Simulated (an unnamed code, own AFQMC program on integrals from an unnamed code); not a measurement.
# BF (triplet): quantum Monte Carlo beside coupled cluster as a fragment species, def2-TZVP

How near does AFQMC come to the top of the ladder for BF (triplet)?

Program: unnamed code, Gaussian basis, and an in-house AFQMC program on its integrals; all values are calculated. Level of theory: def2-TZVP, frozen cores. These are calculated values, not measurements.

To be run: PBE (unrestricted); r2SCAN (unrestricted); PBE0 (unrestricted); B3LYP (unrestricted); wB97M-V (unrestricted); B2PLYP (unrestricted); CCSD(T) on UHF; CCSDT(Q) on UHF; CCSD(T) on UHF; CCSD(T) on UHF; Phaseless AFQMC, CISD trial on UHF.

### 1 What is computed

The geometry is a PBE0/def2-SVP stationary point (not a proven minimum).

2 atoms, charge 0, spin multiplicity 3.

Atoms are counted from 1 here; the program's logs count them from 0.

Bond lengths: B1–F2 1.313 Å.

### 2 PBE (unrestricted)

File in.yaml:

```yaml
crystal:
  periodic: [false, false, false]
  atoms:
    - {symbol: B, position_ang: [0.037435, -0.022252, 0.018191]}
    - {symbol: F, position_ang: [-1.010765, 0.581382, -0.493381]}
basis:
  gaussian: {orbitals: def2-TZVP}
magnetization: {spin_polarized: true, initial_magnetization: 2}
hamiltonian: {xc: {name: PBE}}
output: {orbitals: {seedname: orbitals}}
```

Started as:

```sh
dft run in.yaml --threads 1 --pin off --events-out ev --progress --plain --max-ram 5632MiB --backend cpu
```

Standard output:

```text
Functional definition: PBE
  name "PBE"
  cite "Perdew, Burke & Ernzerhof, Phys. Rev. Lett. 77, 3865 (1996) doi:10.1103/PhysRevLett.77.3865"
  parent pbe
  parameter kappa = 0.804
  parameter beta = 0.06672455060314922
  exchange = pbe_x(kappa = kappa, mu = beta*pi^2/3)
  correlation = pbe_c(beta = beta)
325 factors; their error is unknown
mean field evaluation 1: about -3385.6028 eV, gradient 1.9e1 eV
mean field evaluation 2: about -3381.4635 eV, gradient 4.3e1 eV
mean field evaluation 4: about -3386.6711 eV, gradient 6.2e-1 eV
mean field evaluation 8: about -3386.6694 eV, gradient 6.7e-2 eV
mean field evaluation 16: about -3386.6401 eV, gradient 2.7e0 eV
mean field -3386.66944316 eV, -124.4578064692 hartree, gradient 2.7e-5 eV, S^2 2.003167; 1 other end points of the search recorded, 0 dependent functions left out
reference -3386.66947593 eV, -124.4578076732 hartree; 8, 6 occupied and 54, 56 virtual orbitals, 325 factors
Total energy: -3386.66947593 eV, -124.4578076732 hartree
```

It took 0.57 s on 1 thread of AMD EPYC 7R13 (Zen 3), shared host; peak memory 1.6 GiB.

From the report: ⟨S²⟩ of the determinant 2.003 (pure triplet: 2.00).

### 3 r2SCAN (unrestricted)

in.yaml: that of step 2 with these lines changed.

```diff
@@ -8,3 +8,2 @@
 magnetization: {spin_polarized: true, initial_magnetization: 2}
-hamiltonian: {xc: {name: PBE}}
-output: {orbitals: {seedname: orbitals}}
+hamiltonian: {xc: {name: r2SCAN}}
```

Same command.

Standard output:

```text
Functional definition: r2SCAN
  name "r2SCAN"
  cite "Furness, Kaplan, Ning, Perdew & Sun, J. Phys. Chem. Lett. 11, 8208 (2020) doi:10.1021/acs.jpclett.0c02405"
  cite "Furness, Kaplan, Ning, Perdew & Sun, J. Phys. Chem. Lett. 11, 9248 (2020) doi:10.1021/acs.jpclett.0c03077"
  parent r2scan
  parameter k0 = 0.174
  parameter k1 = 0.065
  parameter a1 = 4.9479
  exchange = r2scan_x(k0 = k0, k1 = k1, a1 = a1)
  correlation = r2scan_c
325 factors; their error is unknown
mean field evaluation 1: about -3387.8826 eV, gradient 1.9e1 eV
mean field evaluation 2: about -3385.2189 eV, gradient 3.6e1 eV
mean field evaluation 4: about -3388.9414 eV, gradient 6.0e-1 eV
mean field evaluation 8: about -3388.9400 eV, gradient 7.5e-2 eV
mean field evaluation 16: about -3388.8487 eV, gradient 4.1e0 eV
mean field -3388.93999598 eV, -124.5412477464 hartree, gradient 5.6e-5 eV, S^2 2.003941; 1 other end points of the search recorded, 0 dependent functions left out
reference -3388.94000978 eV, -124.5412482532 hartree; 8, 6 occupied and 54, 56 virtual orbitals, 325 factors
Total energy: -3388.94000978 eV, -124.5412482532 hartree
```

Wall time 1.2 s (1 thread of AMD EPYC 7R13 (Zen 3), shared host); peak memory 1.6 GiB.

From the report: ⟨S²⟩ of the determinant 2.004 (pure triplet: 2.00).

### 4 PBE0 (unrestricted)

in.yaml: that of step 3 with these lines changed.

```diff
@@ -8,2 +8,3 @@
 magnetization: {spin_polarized: true, initial_magnetization: 2}
-hamiltonian: {xc: {name: r2SCAN}}
+hamiltonian: {xc: {name: PBE0}}
+output: {orbitals: {seedname: orbitals}}
```

Same command.

Standard output:

```text
Functional definition: PBE0
  name "PBE0"
  cite "Adamo & Barone, J. Chem. Phys. 110, 6158 (1999) doi:10.1063/1.478522"
  cite "Perdew, Burke & Ernzerhof, Phys. Rev. Lett. 77, 3865 (1996) doi:10.1103/PhysRevLett.77.3865"
  parent pbe
  parameter a = 0.25
  parameter kappa = 0.804
  parameter beta = 0.06672455060314922
  exchange = (1 - a)*pbe_x(kappa = kappa, mu = beta*pi^2/3) + a*exact_x
  correlation = pbe_c(beta = beta)
325 factors; their error is unknown
mean field evaluation 1: about -3385.7330 eV, gradient 1.7e1 eV
mean field evaluation 2: about -3384.6082 eV, gradient 2.8e1 eV
mean field evaluation 4: about -3386.7839 eV, gradient 5.4e-1 eV
mean field evaluation 8: about -3386.7990 eV, gradient 5.7e-3 eV
mean field -3386.79901232 eV, -124.4625680478 hartree, gradient 3.0e-5 eV, S^2 2.002715; 0 other end points of the search recorded, 0 dependent functions left out
reference -3386.79903809 eV, -124.4625689948 hartree; 8, 6 occupied and 54, 56 virtual orbitals, 325 factors
Total energy: -3386.79903809 eV, -124.4625689948 hartree
```

Run time: 0.42 s. Hardware: 1 thread of AMD EPYC 7R13 (Zen 3), shared host; peak memory 1.6 GiB.

From the report: ⟨S²⟩ of the determinant 2.003 (pure triplet: 2.00).

### 5 B3LYP (unrestricted)

in.yaml: that of step 4 with these lines changed.

```diff
@@ -8,3 +8,2 @@
 magnetization: {spin_polarized: true, initial_magnetization: 2}
-hamiltonian: {xc: {name: PBE0}}
-output: {orbitals: {seedname: orbitals}}
+hamiltonian: {xc: {name: B3LYP}}
```

Launched as before.

Standard output:

```text
Functional definition: B3LYP
  name "B3LYP"
  cite "Stephens, Devlin, Chabalowski & Frisch, J. Phys. Chem. 98, 11623 (1994) doi:10.1021/j100096a001"
  cite "Becke, Phys. Rev. A 38, 3098 (1988) doi:10.1103/PhysRevA.38.3098"
  cite "Lee, Yang & Parr, Phys. Rev. B 37, 785 (1988) doi:10.1103/PhysRevB.37.785"
  cite "Vosko, Wilk & Nusair, Can. J. Phys. 58, 1200 (1980) doi:10.1139/p80-159"
  parameter a0 = 0.2
  parameter ax = 0.72
  parameter ac = 0.81
  exchange = (1 - a0 - ax)*slater_x + ax*b88_x + a0*exact_x
  correlation = (1 - ac)*vwn_rpa_c + ac*lyp_c
325 factors; their error is unknown
mean field evaluation 1: about -3389.2693 eV, gradient 1.9e1 eV
mean field evaluation 2: about -3387.1954 eV, gradient 3.4e1 eV
mean field evaluation 4: about -3390.3964 eV, gradient 5.6e-1 eV
mean field evaluation 8: about -3390.4085 eV, gradient 7.5e-2 eV
mean field evaluation 16: about -3390.4085 eV, gradient 2.4e-5 eV
mean field -3390.40854415 eV, -124.5952158961 hartree, gradient 2.4e-5 eV, S^2 2.001845; 0 other end points of the search recorded, 0 dependent functions left out
reference -3390.40870909 eV, -124.5952219574 hartree; 8, 6 occupied and 54, 56 virtual orbitals, 325 factors
Total energy: -3390.40870909 eV, -124.5952219574 hartree
```

Wall time 0.51 s (1 thread of AMD EPYC 7R13 (Zen 3), shared host); peak memory 1.6 GiB.

From the report: ⟨S²⟩ of the determinant 2.002 (pure triplet: 2.00).

### 6 wB97M-V (unrestricted)

in.yaml: that of step 5 with these lines changed.

```diff
@@ -8,2 +8,3 @@
 magnetization: {spin_polarized: true, initial_magnetization: 2}
-hamiltonian: {xc: {name: B3LYP}}
+hamiltonian: {xc: {name: wB97M-V}}
+output: {orbitals: {seedname: orbitals}}
```

Launched as before.

Standard output:

```text
Functional definition: wB97M-V
  name "wB97M-V"
  cite "Mardirossian & Head-Gordon, J. Chem. Phys. 144, 214110 (2016) doi:10.1063/1.4952647"
  cite "Becke, J. Chem. Phys. 107, 8554 (1997) doi:10.1063/1.475007"
  cite "Vydrov & Van Voorhis, J. Chem. Phys. 133, 244103 (2010) doi:10.1063/1.3521275"
  # Of w^i u^j: cxij and so on, Table III.
  parameter omega = 0.3/bohr
  parameter cx = 0.15
  parameter cx01 = 1.007
  parameter cx10 = 0.259
  parameter css00 = 0.443
  parameter css04 = -1.437
  parameter css10 = -4.535
  parameter css20 = -3.390
  parameter css43 = 4.278
  parameter cos00 = 1.000
  parameter cos10 = 1.358
  parameter cos20 = 2.924
  parameter cos21 = -8.812
  parameter cos60 = -1.390
  parameter cos61 = 9.142
  parameter b = 6.0
  parameter c = 0.01
  gx(w, u) = 1 - cx + cx01*u + cx10*w
  gss(w, u) = css00 + css04*u^4 + css10*w + css20*w^2 + css43*w^4*u^3
  gos(w, u) = cos00 + cos10*w + (cos20 + cos21*u)*w^2 + (cos60 + cos61*u)*w^6
  exchange = spin_sum(e_x_unif_sr(omega)*gx(b97_w, b97_u_x)) + cx*exact_x_sr(omega) + exact_x_lr(omega)
  correlation = spin_sum(e_c_pw_mod_same_spin*gss(b97_w, b97_u_same))
      + integral(e_c_pw_mod_opposite_spin*gos(b97_w_opposite, b97_u_opposite)) + vv10(b, c)
325 factors; their error is unknown
73 factors; integrals over basis functions are off by at most 6.3e-5 eV
mean field evaluation 1: about -3387.8906 eV, gradient 1.7e1 eV
mean field evaluation 2: about -3388.1039 eV, gradient 2.0e1 eV
mean field evaluation 4: about -3389.1947 eV, gradient 5.8e-1 eV
mean field evaluation 8: about -3389.2085 eV, gradient 1.5e-2 eV
mean field evaluation 16: about -3389.2085 eV, gradient 2.3e-5 eV
mean field -3389.20851692 eV, -124.5511157089 hartree, gradient 2.3e-5 eV, S^2 2.002002; 0 other end points of the search recorded, 0 dependent functions left out
reference -3389.20854958 eV, -124.5511169090 hartree; 8, 6 occupied and 54, 56 virtual orbitals, 325 factors
Total energy: -3389.20854958 eV, -124.5511169090 hartree
```

Wall time 1.5 s (1 thread of AMD EPYC 7R13 (Zen 3), shared host); peak memory 1.6 GiB.

From the report: ⟨S²⟩ of the determinant 2.002 (pure triplet: 2.00).

### 7 B2PLYP (unrestricted)

in.yaml: that of step 6 with these lines changed.

```diff
@@ -8,3 +8,3 @@
 magnetization: {spin_polarized: true, initial_magnetization: 2}
-hamiltonian: {xc: {name: wB97M-V}}
-output: {orbitals: {seedname: orbitals}}
+hamiltonian: {xc: {name: B2PLYP}}
+correlation: {electrons: outside_noble_gas}
```

The command is unchanged.

Standard output:

```text
Functional definition: B2PLYP
  name "B2PLYP"
  cite "Grimme, J. Chem. Phys. 124, 034108 (2006) doi:10.1063/1.2148954"
  cite "Becke, Phys. Rev. A 38, 3098 (1988) doi:10.1103/PhysRevA.38.3098"
  cite "Lee, Yang & Parr, Phys. Rev. B 37, 785 (1988) doi:10.1103/PhysRevB.37.785"
  parameter a = 0.53
  parameter c = 0.27
  exchange = (1 - a)*b88_x + a*exact_x
  correlation = (1 - c)*lyp_c + c*(mp2_os + mp2_ss)
407 factors; integrals over basis functions are off by at most 1.8e-3 eV
mean field evaluation 1: about -3384.3669 eV, gradient 1.7e1 eV
mean field evaluation 2: about -3384.3685 eV, gradient 1.7e1 eV
mean field evaluation 4: about -3385.6106 eV, gradient 2.2e0 eV
mean field evaluation 8: about -3385.6675 eV, gradient 4.6e-2 eV
mean field evaluation 16: about -3385.6676 eV, gradient 1.3e-6 eV
mean field -3385.66756365 eV, -124.4209880761 hartree, gradient 1.3e-6 eV, S^2 2.002063; 0 other end points of the search recorded, 0 dependent functions left out
2 core orbitals not correlated: weight in the atoms' cores, before any rotation towards them, 1.000 or more for the frozen orbitals, at most 0.000 for the correlated occupied ones
reference -3385.66767011 eV, -124.4209919885 hartree; 6, 4 occupied and 54, 56 virtual orbitals, 407 factors
second order -9.46625474 eV of doubles, -0.00000000 eV of singles
Total energy: -3388.22355889 eV, -124.5149191686 hartree
```

Wall time 0.63 s (1 thread of AMD EPYC 7R13 (Zen 3), shared host); peak memory 1.6 GiB.

From the report: ⟨S²⟩ of the determinant 2.002 (pure triplet: 2.00).

### 8 CCSD(T) on UHF

in.yaml: that of step 7 with these lines changed.

```diff
@@ -8,3 +8,2 @@
 magnetization: {spin_polarized: true, initial_magnetization: 2}
-hamiltonian: {xc: {name: B2PLYP}}
-correlation: {electrons: outside_noble_gas}
+correlation: {method: ccsd_t, electrons: outside_noble_gas, hamiltonian_folder: ham}
```

Started as:

```sh
dft run in.yaml --threads 1 --pin off --events-out ev --progress --plain --max-ram 16896MiB --backend cuda --devices 0, --max-vram 18GiB
```

Standard output:

```text
Functional definition: HF
  name "HF"
  cite "Fock, Z. Phys. 61, 126 (1930) doi:10.1007/BF01340294"
  parent pbe
  exchange = exact_x
  correlation = 0
407 factors; integrals over basis functions are off by at most 1.8e-3 eV
mean field evaluation 1: about -3373.9347 eV, gradient 1.5e1 eV
mean field evaluation 2: about -3373.9379 eV, gradient 1.5e1 eV
mean field evaluation 4: about -3375.8889 eV, gradient 3.6e0 eV
mean field evaluation 8: about -3376.0813 eV, gradient 2.0e-1 eV
mean field evaluation 16: about -3376.0412 eV, gradient 1.5e0 eV
mean field evaluation 32: about -3376.0178 eV, gradient 1.7e0 eV
mean field -3376.08188353 eV, -124.0687208291 hartree, gradient 4.2e-6 eV, S^2 2.003074; 2 other end points of the search recorded, 0 dependent functions left out
2 core orbitals not correlated: weight in the atoms' cores, before any rotation towards them, 1.000 or more for the frozen orbitals, at most 0.000 for the correlated occupied ones
reference -3376.08188353 eV, -124.0687208291 hartree; 6, 4 occupied and 54, 56 virtual orbitals, 407 factors
second order -7.91752372 eV of doubles, -0.00000000 eV of singles
cycle   1  -7.82045172 eV  change    9.7e-2 eV  update   6.5e-2
cycle   2  -7.99714297 eV  change   -1.8e-1 eV  update   2.0e-2
cycle   3  -8.05212196 eV  change   -5.5e-2 eV  update   1.3e-2
cycle   4  -8.04452287 eV  change    7.6e-3 eV  update   3.4e-3
cycle   5  -8.04362381 eV  change    9.0e-4 eV  update   1.4e-3
cycle   6  -8.04430116 eV  change   -6.8e-4 eV  update   3.3e-4
cycle   7  -8.04429367 eV  change    7.5e-6 eV  update   1.4e-4
cycle   8  -8.04427815 eV  change    1.6e-5 eV  update   5.2e-5
cycle   9  -8.04428931 eV  change   -1.1e-5 eV  update   2.0e-5
cycle  10  -8.04428460 eV  change    4.7e-6 eV  update   6.3e-6
perturbative correction -0.24391317 eV, -0.0089636437 hartree
Total energy: -3384.37008130 eV, -124.3733064793 hartree
```

Run time: 6.5 s. Hardware: 1 × NVIDIA H100 80GB HBM3 with 1 thread of AMD EPYC 7R13 (Zen 3), shared host; peak host memory 1.6 GiB.

From the report: ⟨S²⟩ of the determinant 2.003 (pure triplet: 2.00); correlation -8.2882 eV; T1 0.017; largest double amplitude 0.02.

This run also writes the integrals to the folder ham.

[end of part 1 of 2]
